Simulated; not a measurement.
According to plane-wave PAW PBEsol, Li in the bcc (W type) structure (Im-3m) relaxes to a = 3.434 Å.

Electronic character: metallic (no gap).

Measured, for comparison: a (Å) 3.449 [static lattice; 0 K; as given in Gábor I. Csonka, John P. Perdew, Adrienn Ruzsinszky et al., Physical Review B (2009), arXiv:0903.4037] against 3.434. The calculation is for a static lattice.

Symmetry was held in the PBEsol relaxation.

Potentials: the later of the program's two PAW sets.
